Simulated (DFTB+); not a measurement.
DFTB+ input (SCC-DFTB): The folder sk holds the Slater-Koster set scc that CP2K ships.

```
Geometry = xyzFormat {
3

C     -0.00000000    -0.00000000    -0.48944061
C      0.00000000     0.00000000     0.74906153
H     -0.00000000    -0.00000000    -1.55772552
}
Hamiltonian = DFTB {
  SCC = Yes
  SCCTolerance = 1e-8
  MaxSCCIterations = 300
  Charge = -1
  SlaterKosterFiles = Type2FileNames {
    Prefix = "sk/"
    Separator = ""
    Suffix = ".spl"
    LowerCaseTypeName = Yes
  }
  MaxAngularMomentum {
    C = "p"
    H = "s"
  }
  Filling = Fermi { Temperature [K] = 0 }
}
ParserOptions { ParserVersion = 14 }
```

Output:

```
|===============================================================================
|
|  DFTB+ development version
|
|  Copyright (C) 2006 - 2025  DFTB+ developers group
|
|===============================================================================
|
|  When publishing results obtained with DFTB+, please cite the following
|  reference:
|
|    Recent Developments in DFTB+, a Software Package for Efficient Atomistic
|    Quantum Mechanical Simulations, J. Phys. Chem. A 129, 5373−5390 (2025).
|    [https://doi.org/10.1021/acs.jpca.5c01146]
|
|  You should also cite additional publications crediting the parametrization
|  data you use. Please consult the documentation of the SK-files for the
|  references.
|
|===============================================================================

Reading input file 'dftb_in.hsd'
Parser version: 14

--------------------------------------------------------------------------------
Reading SK-files:
./sk/cc.spl
./sk/ch.spl
./sk/hh.spl
Done.

Processed input in HSD format written to 'dftb_pin.hsd'

Starting initialization...
--------------------------------------------------------------------------------
WARNING!
-> Dipole printed for a charged system : origin dependent quantity
Mode:                        Static calculation
Self consistent charges:     Yes
SCC-tolerance:                 0.100000E-07
Max. scc iterations:                    300
Shell resolved Hubbard:      No
Spin polarisation:           No
Nr. of up electrons:             5.000000
Nr. of down electrons:           5.000000
Periodic boundaries:         No
Electronic solver:           Relatively robust
Mixer:                       Broyden mixer
Mixing parameter:                  0.200000
Nr. of chrg. vec. in memory:            300
Max. SCC-cycles:                        300
Electronic temperature:              0.100000E-07 H      0.272114E-06 eV
Initial charges:             Set automatically (system chrg:  -0.100E+01)
Included shells:             C:  s, p
                             H:  s
Extra options:
                             Mulliken analysis

--------------------------------------------------------------------------------

***  Geometry step: 0

 iSCC Total electronic   Diff electronic      SCC error
    1   -0.38452265E+01    0.00000000E+00    0.62285130E+00
    2   -0.38670218E+01   -0.38452265E+01    0.27777211E+00
    3   -0.38731272E+01   -0.21795279E-01    0.67820507E-01
    4   -0.38732660E+01   -0.61054190E-02    0.45077486E-02
    5   -0.38732664E+01   -0.13879996E-03    0.26302374E-04
    6   -0.38732664E+01   -0.40424766E-06    0.35579773E-07
>> Charges saved for restart in charges.bin
    7   -0.38732664E+01   -0.34291237E-10    0.19273472E-12

Total Energy:                       -3.7085788816 H         -100.9156 eV
Extrapolated to 0K:                 -3.7085788816 H         -100.9156 eV
Total Mermin free energy:           -3.7085788816 H         -100.9156 eV
Force related energy:               -3.7085788816 H         -100.9156 eV

 Fermi distribution function

Calculation with static geometry

********************************************************************************
 iSCC Total electronic   Diff electronic      SCC error
    7   -0.38732664E+01   -0.34291237E-10    0.19273472E-12
********************************************************************************

 Total charge:    -1.00000000

 Atomic gross charges (e)
 Atom           Charge
    1      -0.37011778
    2      -0.66146013
    3       0.03157791

Nr. of electrons (up):     10.00000000
Atom populations (up)
 Atom       Population
    1       4.37011778
    2       4.66146013
    3       0.96842209

l-shell populations (up)
 Atom Sh.   l       Population
    1   1   0       1.26081244
    1   2   1       3.10930534
    2   1   0       1.64683948
    2   2   1       3.01462066
    3   1   0       0.96842209

Orbital populations (up)
 Atom Sh.   l   m       Population  Label
    1   1   0   0       1.26081244  s
    1   2   1  -1       1.11758043  p_y
    1   2   1   0       0.87414449  p_z
    1   2   1   1       1.11758043  p_x
    2   1   0   0       1.64683948  s
    2   2   1  -1       0.88241957  p_y
    2   2   1   0       1.24978151  p_z
    2   2   1   1       0.88241957  p_x
    3   1   0   0       0.96842209  s

Fermi level:                         0.2098127596 H            5.7093 eV
Band energy:                        -0.4421752907 H          -12.0322 eV
TS:                                  0.0000000000 H            0.0000 eV
Band free energy (E-TS):            -0.4421752907 H          -12.0322 eV
Extrapolated E(0K):                 -0.4421752907 H          -12.0322 eV
Input / Output electrons (q):     10.0000000000     10.0000000000

Energy H0:                          -4.0635068879 H         -110.5736 eV
Energy SCC:                          0.1902404556 H            5.1767 eV
Total Electronic energy:            -3.8732664323 H         -105.3969 eV
Repulsive energy:                    0.1646875507 H            4.4814 eV
Total energy:                       -3.7085788816 H         -100.9156 eV
Extrapolated to 0:                  -3.7085788816 H         -100.9156 eV
Total Mermin free energy:           -3.7085788816 H         -100.9156 eV
Force related energy:               -3.7085788816 H         -100.9156 eV

Non-constrained calculation

SCC converged

Warning: dipole moment is not defined absolutely!
Dipole moment:    0.00000000    0.00000000   -0.68694069 au
Dipole moment:    0.00000000    0.00000000   -1.74602922 Debye
```

The dipole moment of an ion depends on the origin.
